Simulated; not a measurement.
Q: In$_{2}$HgTe$_{4}$ in space group I-4 (No. 82; In on 2d, In on 2b, Hg on 2a, Te on 8g) is relaxed with PBEsol in a plane-wave PAW code. What lattice parameters of the conventional cell result?

A: a = 6.232 Å, c = 12.399 Å.

Q: Give the free coordinates with the occupied sites.

A: In one choice of origin and axes:

| atom | site | symmetry | x | y | z |
|---|---|---|---|---|---|
| In | 2d | -4.. | 0.5000 | 0.0000 | 0.2500 |
| In | 2b | -4.. | 0.0000 | 0.0000 | 0.5000 |
| Hg | 2a | -4.. | 0.0000 | 0.0000 | 0.0000 |
| Te | 8g | 1 | 0.2187 | 0.2783 | 0.3602 |

Q: Is it a metal or does it have a gap at this level?

A: A gap of 0.50 eV, direct.

Measured, for comparison: gap (eV) 0.86 [temperature not stated; as given in Sangtae Kim, Miso Lee, Changho Hong et al., Scientific Data (2020), doi:10.1038/s41597-020-00723-8] against 0.50 (no spin–orbit coupling). The calculation is for a static lattice.

The first step of the workflow began from a Materials Project structure, measured or hypothetical; the Crystallography Open Database files this formula in space group No. 82, but the cells were not matched. Its standing as an ambient phase is unchecked. The PBEsol relaxation kept the symmetry of its start; whether a distortion lowers the energy is not shown. Scalar-relativistic: spin–orbit coupling is off unless named, which matters more the heavier the elements.

Potentials: the later of the program's two PAW sets.
